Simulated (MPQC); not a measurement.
**One shape, several levels: H2CO (SMILES C=O)**

Aim: a comparison of 6 runs (HF/STO-3G, HF/3-21G, B3LYP/6-31G**, PBE0/def2-SVP, BLYP/6-31+G*, PBE/6-311+G**) of H2CO. 

Program for the calculation: MPQC 2.3.1.

**Experimental background.**

Formaldehyde is a planar molecule in its electronic ground state, X̃ ¹A₁. The ground-state rotational constants from earlier work, based on microwave frequencies and combination differences, are A″ = 281970.572 ± 0.024 MHz, B″ = 38836.0455 ± 0.0013 MHz and C″ = 34002.2034 ± 0.0012 MHz, as quoted in [1]. A fit to the Doppler-limited ultraviolet 2₀¹4₀³ band of the vapour at 293 K and 50 Pa gives 281970.85 ± 0.27, 38836.53 ± 0.27 and 34002.67 ± 0.16 MHz [1]. The two sets differ by less than 0.5 MHz, though for C″ this is about three times the fit uncertainty; the earlier set is the more precise. All these constants include zero-point motion. Those of the equilibrium structure are higher, by roughly 1 % for A and less for B and C.

The near-ultraviolet absorption leads to the Ã ¹A₂ state, which is pyramidal at equilibrium. Laser absorption at 293 K places the origin of the 2₀¹4₀³ band at 30340.08 cm⁻¹ and that of the 2₀²4₀¹ band at 919120592 ± 48 MHz, where the uncertainty is that of the fit only and the absolute accuracy is about 600 MHz [1]. Both upper levels carry quanta of C=O stretching and out-of-plane bending, so neither origin is a vertical or a 0–0 excitation energy. The upper-state constants A′, B′ and C′ are 246402.8 ± 4.0, 33158.0 ± 1.9 and 30268.8 ± 2.3 MHz for the level 2¹4³, and 259111.6 ± 4.3, 32952.3 ± 3.3 and 29764.4 ± 3.9 MHz for 2²4¹ [1]. Data at the high-wavenumber end were excluded from the 2₀¹4₀³ fit because line positions there were strongly perturbed [1].

Dual-comb spectroscopy of the vapour, at a resolution of 50 GHz, identified individual rovibronic transitions at 873.8, 874.6 and 875.4 THz (each ± 0.1 THz) in the 4₀³ band, and at 884.5 ± 0.2, 885.3 ± 0.2 and 886.2 ± 0.1 THz in the 2₀¹4₀¹ band [2]. These are not band maxima.

Photoionization of the gas, made by pyrolysis of paraformaldehyde, gives an appearance energy of 10.88 ± 0.04 eV for H₂CO⁺, from a linear extrapolation at threshold [3]. The source finds it in excellent agreement with the literature ionization energy [3].

The vibrational frequencies come from molecules in cold solids. In an argon matrix at 11 K, formaldehyde from irradiated methanol ice has its C=O stretch at 1742.1 cm⁻¹ and its CH₂ scissoring mode at 1499.1 cm⁻¹ [5]. Formaldehyde ice at 15 K absorbs near 1727 cm⁻¹ and at 1499 and 1253 cm⁻¹ [4]; the last band is probably the CH₂ rock. Formaldehyde formed from OCS and hydrogen atoms on amorphous water ice at 10 K has bands at 1720 and 1500 cm⁻¹ [6]. The C=O stretch is thus 15 to 22 cm⁻¹ lower in the ices than in argon, presumably through stronger intermolecular interactions, while the scissoring mode hardly moves. For the C=O stretch, the argon value is the closest of these to the free molecule. Harmonic frequencies for both modes lie higher than the observed fundamentals, by roughly 30 cm⁻¹, because of anharmonicity.

Sources

[1] "Spectroscopy of formaldehyde in the 30140-30790cm^-1 range" (2008, arXiv:0804.0207)
[2] "Broadband near-ultraviolet dual comb spectroscopy" (2023, arXiv:2312.07038)
[3] "Experimental Characterization of the Isomer-Selective Generation of the Astrochemically Relevant Hydroxymethylene Radical Cation (HCOH•+/DCOH•+)" (2024, doi:10.1021/acs.jpclett.4c02374)
[4] "H-atom addition and abstraction reactions in mixed CO, H2CO and CH3OH ices: an extended view on complex organic molecule formation" (2016, arXiv:1606.01049)
[5] "VIZSLA -- Versatile Ice Zigzag Sublimation Setup for Laboratory Astrochemistry" (2021, arXiv:2107.00445)
[6] "Successive H-atom addition to solid OCS on compact amorphous solid water" (2021, arXiv:2109.02296)

The runs below aren't set against these values.

## Step 1: The structure to begin with

The species is H2CO (4 atoms), meant as a singlet with charge 0. SMILES: `C=O`. The shape is that of a PBE0-D4/def2-TZVP optimisation.

Bond lengths: C1–O2 1.195 Å, C1–H3 1.109 Å, C1–H4 1.109 Å. Angles: O2–C1–H3 122.0°, O2–C1–H4 122.0°, H3–C1–H4 116.0°.

## Step 2: Energy and gradient at HF/STO-3G (run 1)

Contents of run.in:

```
% emacs should use -*- KeyVal -*- mode
molecule<Molecule>: (
  symmetry = c1
  unit = angstrom
  { atoms geometry } = {
    C  [ -0.002800    -0.002200    -0.003300 ]
    O  [ 0.692000     0.544400     0.801300 ]
    H  [ -0.544800     0.559700    -0.790500 ]
    H  [ -0.144300    -1.101900    -0.007500 ]
  }
)
basis<GaussianBasisSet>: (
  name = "STO-3G"
  molecule = $:molecule
  basisdir = "."
  puream = yes
)
mpqc: (
  checkpoint = no
  savestate = no
  restart = no
  do_energy = yes
  do_gradient = yes
  optimize = no
  mole<CLHF>: (
    molecule = $:molecule
    basis = $:basis
    total_charge = 0
    memory = 1000000000
    print_evals = yes
    print_npa = yes
    maxiter = 120
    value_accuracy = 1e-08
    guess_wavefunction<ExtendedHuckelWfn>: (
      molecule = $:molecule
      total_charge = 0
      multiplicity = 1
      basis<GaussianBasisSet>: (
        name = "STO-3G"
        molecule = $:molecule
      )
    )
  )
)
```

The basis set STO-3G is read from a file made from the Basis Set Exchange's data (not shown).

Run with:

```
$ mpqc -o run.out run.in
```

The program printed:

```text
MPQC: Massively Parallel Quantum Chemistry
[...]
  CLSCF::init: total charge = 0
[...]
  nbasis = 12
[...]
  iter     1 energy = -111.7731255799 delta = 5.35976e-01
[...]
  LUMO is     9   A =   0.290512
  total scf energy = -112.3531776555
[...]
Value of the MolecularEnergy: -112.3531776555
  Gradient of the MolecularEnergy:
      1    0.0278336653
      2    0.0219676768
      3    0.0322076060
      4   -0.0290244930
      5   -0.0228392367
      6   -0.0336059487
      7   -0.0007897338
      8    0.0062285530
      9   -0.0020163086
     10    0.0019805615
     11   -0.0053569930
     12    0.0034146513
[...]
      symmetry = c1
[...]
```

Run time: 0.1 s. Hardware: 1 thread of Arm Neoverse V2, shared host.

## Step 3: Energy and forces at HF/3-21G (run 2)

Contents of mol.in:

```
% CH2O
molecule<Molecule>: (
  symmetry = c1
  unit = angstrom
  { atoms geometry } = {
    C  [ -0.002800 -0.002200 -0.003300 ]
    O  [ 0.692000 0.544400 0.801300 ]
    H  [ -0.544800 0.559700 -0.790500 ]
    H  [ -0.144300 -1.101900 -0.007500 ]
  }
)
basis<GaussianBasisSet>: (
  name = "3-21G"
  molecule = $:molecule
  basisdir = "."
  puream = yes
)
mpqc: (
  checkpoint = no
  savestate = no
  restart = no
  do_energy = yes
  do_gradient = yes
  optimize = no
  mole<CLHF>: (
    molecule = $:molecule
    basis = $:basis
    total_charge = 0
    memory = 1000000000
    print_evals = yes
    print_npa = yes
    maxiter = 120
    value_accuracy = 1e-08
    guess_wavefunction<CLHF>: (
      molecule = $:molecule
      total_charge = 0
      memory = 1000000000
      value_accuracy = 1e-3
      basis<GaussianBasisSet>: (
        name = "STO-2G"
        molecule = $:molecule
      )
    )
  )
)
```

The basis set 3-21G is read from a file made from the Basis Set Exchange's data (not shown).

Run with:

```
$ mpqc mol.in > mol.out
```

The program printed:

```text
MPQC: Massively Parallel Quantum Chemistry
[...]
  LUMO is     9   A =   0.150709
  total scf energy = -113.2207633162
[...]
Value of the MolecularEnergy: -113.2207633162
  Gradient of the MolecularEnergy:
      1    0.0180084413
      2    0.0142166108
      3    0.0208319018
      4   -0.0113970903
      5   -0.0089709673
      6   -0.0131929495
      7   -0.0065245119
      8    0.0107603156
      9   -0.0101171314
     10   -0.0000868391
     11   -0.0160059592
     12    0.0024781790
[...]
      symmetry = c1
[...]
```

It took 0.14 s on 1 thread of Arm Neoverse V2, shared host.

Run 3 isn't shown in full; the table further down has it.

## Step 4: Energy and gradient at PBE0/def2-SVP (run 4)

Contents of input.in:

```
% CH2O
molecule<Molecule>: (
  symmetry = c1
  unit = bohr
  { atoms geometry } = {
    C  [ -0.00529123    -0.00415740    -0.00623610 ]
    O  [ 1.30769048     1.02876690     1.51423754 ]
    H  [ -1.02952279     1.05767971    -1.49382850 ]
    H  [ -0.27268748    -2.08228922    -0.01417295 ]
  }
)
basis<GaussianBasisSet>: (
  name = "def2-SVP"
  molecule = $:molecule
  basisdir = "."
  puream = yes
)
mpqc: (
  checkpoint = no
  savestate = no
  restart = no
  do_energy = yes
  do_gradient = yes
  optimize = no
  mole<CLKS>: (
    molecule = $:molecule
    basis = $:basis
    total_charge = 0
    memory = 1000000000
    print_evals = yes
    print_npa = yes
    maxiter = 120
    value_accuracy = 1e-08
    functional<SumDenFunctional>: (
      a0 = 0.25
      coefs = [ 0.75 1 ]
      funcs: [ <PBEXFunctional>: () <PBECFunctional>: () ]
    )
    integrator<RadialAngularIntegrator>: ( grid = xfine )
    guess_wavefunction<CLHF>: (
      molecule = $:molecule
      total_charge = 0
      memory = 1000000000
      value_accuracy = 1e-3
      basis<GaussianBasisSet>: (
        name = "MINI (Huzinaga)"
        molecule = $:molecule
      )
    )
  )
)
```

The basis set def2-SVP is read from a file made from the Basis Set Exchange's data (not shown).

Run with:

```
$ mpqc input.in > input.out
```

The program printed:

```text
MPQC: Massively Parallel Quantum Chemistry
[...]
  Integrated electron density error = 0.000086023446
  iter     1 energy = -114.0261043269 delta = 1.41322e-01
  Integrated electron density error = 0.000002281160
  iter     2 energy = -114.2406428499 delta = 3.55026e-02
[...]
  Integrated electron density error = 0.000000291063
  iter     9 energy = -114.2837169317 delta = 4.13316e-06
  Integrated electron density error = 0.000000291063
  iter    10 energy = -114.2837169320 delta = 9.58825e-07
  Integrated electron density error = 0.000000291070
  iter    11 energy = -114.2837169320 delta = 5.96041e-08
[...]
  LUMO is     9   A =  -0.035091
  total scf energy = -114.2837169320
[...]
  Integrated electron density error = 0.000000289207
  Total Gradient:
[...]
Value of the MolecularEnergy: -114.2837169320
  Gradient of the MolecularEnergy:
      1   -0.0032365000
      2   -0.0024900202
      3   -0.0037637624
      4   -0.0022087736
      5   -0.0017452847
      6   -0.0025568783
      7    0.0037715753
      8   -0.0022010587
      9    0.0052056871
     10    0.0016736984
     11    0.0064363635
     12    0.0011149536
[...]
        symmetry = c1
[...]
```

Run time: 6.9 s. Hardware: 1 thread of Arm Neoverse V2, shared host.

Run 5 isn't shown in full; the table further down has it.

## Step 5: Energy and gradient at PBE/6-311+G(d,p) (run 6)

Contents of mol.in:

```
molecule<Molecule>: (
    symmetry = c1
    unit = angstrom
    { atoms geometry } = {
        C  [ -0.002800 -0.002200 -0.003300 ]
        O  [ 0.692000 0.544400 0.801300 ]
        H  [ -0.544800 0.559700 -0.790500 ]
        H  [ -0.144300 -1.101900 -0.007500 ]
    }
)
basis<GaussianBasisSet>: (
    name = "6-311+G**"
    molecule = $:molecule
    basisdir = "."
    puream = yes
)
mpqc: (
    checkpoint = no
    savestate = no
    restart = no
    do_energy = yes
    do_gradient = yes
    optimize = no
    mole<CLKS>: (
        molecule = $:molecule
        basis = $:basis
        total_charge = 0
        memory = 1000000000
        print_evals = yes
        print_npa = yes
        maxiter = 120
        value_accuracy = 1e-08
        functional<StdDenFunctional>: ( name = "PBE" )
        integrator<RadialAngularIntegrator>: ( grid = xfine )
        guess_wavefunction<CLHF>: (
            molecule = $:molecule
            total_charge = 0
            memory = 1000000000
            value_accuracy = 1e-3
            basis<GaussianBasisSet>: (
                name = "STO-3G"
                molecule = $:molecule
            )
        )
    )
)
```

The basis set 6-311+G** is read from a file made from the Basis Set Exchange's data (not shown).

Run with:

```
$ mpqc -o mol.out mol.in
```

The program printed:

```text
MPQC: Massively Parallel Quantum Chemistry
[...]
  Integrated electron density error = 0.000177716652
  iter     1 energy = -114.0375266441 delta = 6.59344e-02
  Integrated electron density error = 0.000041618627
  iter     2 energy = -114.3885299463 delta = 2.72613e-02
[...]
  Integrated electron density error = 0.000000240007
  iter    13 energy = -114.4071151061 delta = 5.76262e-08
  Integrated electron density error = 0.000000240007
  iter    14 energy = -114.4071151061 delta = 5.61708e-08
  Integrated electron density error = 0.000000240009
  iter    15 energy = -114.4071151061 delta = 1.35916e-08
[...]
  LUMO is     9   A =  -0.095892
  total scf energy = -114.4071151061
[...]
  Integrated electron density error = 0.000000225566
  Total Gradient:
[...]
Value of the MolecularEnergy: -114.4071151061
  Gradient of the MolecularEnergy:
      1    0.0106919705
      2    0.0084612462
      3    0.0123659385
      4   -0.0156888282
      5   -0.0123483274
      6   -0.0181660371
      7    0.0036798931
      8   -0.0029280537
      9    0.0052049587
     10    0.0013169646
     11    0.0068151349
     12    0.0005951400
[...]
        symmetry = c1
[...]
```

It took 19 s on 1 thread of Arm Neoverse V2, shared host; peak memory 0.25 GiB.

## Step 6: The series

```
run                                level   starting guess  integration grid  energy (Eh)  HOMO energy (eV)  LUMO energy (eV)  HOMO–LUMO gap (eV)  wall time
  1                            HF/STO-3G    huckel STO-3G                 –  -112.353178             -9.58              7.91               17.49      0.1 s
  2                             HF/3-21G           STO-2G                 –  -113.220763            -11.68              4.10               15.78     0.14 s
  3  B3LYP/6-31G** (spherical functions)  MINI (Huzinaga)             xfine  -114.500628             -7.26             -1.07                6.19        6 s
  4                        PBE0/def2-SVP  MINI (Huzinaga)             xfine  -114.283717             -7.62             -0.95                6.67      6.9 s
  5   BLYP/6-31+G* (spherical functions)           STO-3G             xfine  -114.478904             -6.19             -2.43                3.76      7.2 s
  6                        PBE/6-311+G**           STO-3G             xfine  -114.407115             -6.24             -2.61                3.63       19 s
```

## Step 7: Summary of results

| quantity | value |
| --- | --- |
| run 6: total energy | -114.40712 Eh |
| run 6: HOMO energy | -6.24 eV |
| run 6: LUMO energy | -2.61 eV |
| run 6: HOMO–LUMO gap | 3.63 eV |
| run 6: largest force on an atom | 1.388 eV/Å |

The HOMO–LUMO gap runs from 3.63 eV (PBE/6-311+G**) to 17.49 eV (HF/STO-3G). The two ends differ in method and basis. Totals of different functionals can't be ranked against each other. In run 1 the basis is minimal, so the values are rough. All runs together took 40 s, the longest 19 s.
